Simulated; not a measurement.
CoPt: computed property card

CoPt:
```xyz
2
Lattice="2.6758 0.0000 0.0000 0.0000 2.6758 0.0000 0.0000 0.0000 3.7297" Properties=species:S:1:pos:R:3 pbc="T T T"
Co     0.0000     0.0000     0.0000
Pt     1.3379     1.3379     1.8649
```
The run is spin-polarised; directions of the spins, atom by atom: ↑ ↑.

Space group P4/mmm (No. 123), L1₀ or tetragonal B2; conventional cell a = b = 2.6758 Å, c = 3.7297 Å, α = β = γ = 90.00°.

Method: plane-wave PAW r²SCAN. Structure relaxed to zero pressure with the same functional. Other levels are named where they apply.

### Cell and energy

* **Volume per atom**: 13.35 Å³
* **Density**: 15.79 g/cm³
* **Formation energy from the elements (no fitted shifts)**: -138 meV/atom

### Electronic structure

* **Electronic character**: metallic (no gap)
* **Density of states at the Fermi level**: 0.69 states/eV per atom (mean over ±0.08 eV)

### Magnetism

* **Magnetic order**: ferromagnetic
* **Net moment**: 1.22 μB per atom

### Mechanics

* **Bulk modulus (Birch–Murnaghan fit)**: 228 GPa
* **Pressure derivative B′**: 5.1

### Charges

Bader charges: Co +0.58, Pt -0.58 e

Measured values beside these (the calculation is for a static lattice, so differences also hold thermal and zero-point effects unless the basis says static lattice):

```tsv
quantity	measured	r²SCAN	basis and source
c (Å)	3.707	3.730	temperature not stated; as given in S Karoui, H Amara, B Legrand et al., Journal of Physics Condensed Matter (2013), arXiv:1204.5845
```

Symmetry was held in the r²SCAN relaxation. Spin order of the final state: ferromagnetic, chosen from 5 collinear starts compared on coarse meshes (ties went to the first, and starts can fall back to one state), not a proven ground state. Textbook magnetic order: ferromagnetic. Other orbital occupations within this spin state were not tried. For itinerant 3d metals, meta-GGAs of the SCAN family and hybrids are commonly reported to give too large moments. Axis ratios of metals converge slowly with the k-mesh, so a and c are less sure than the volume. The references are the lowest solids computed at this level, not always the standard phases. Scalar-relativistic: spin–orbit coupling is off unless named, which matters more the heavier the elements.

Potentials: the earlier of the program's two PAW sets. The files were generated under PBE; for other functionals the program regenerates the frozen cores, and for LDA and PBEsol the local potential too.
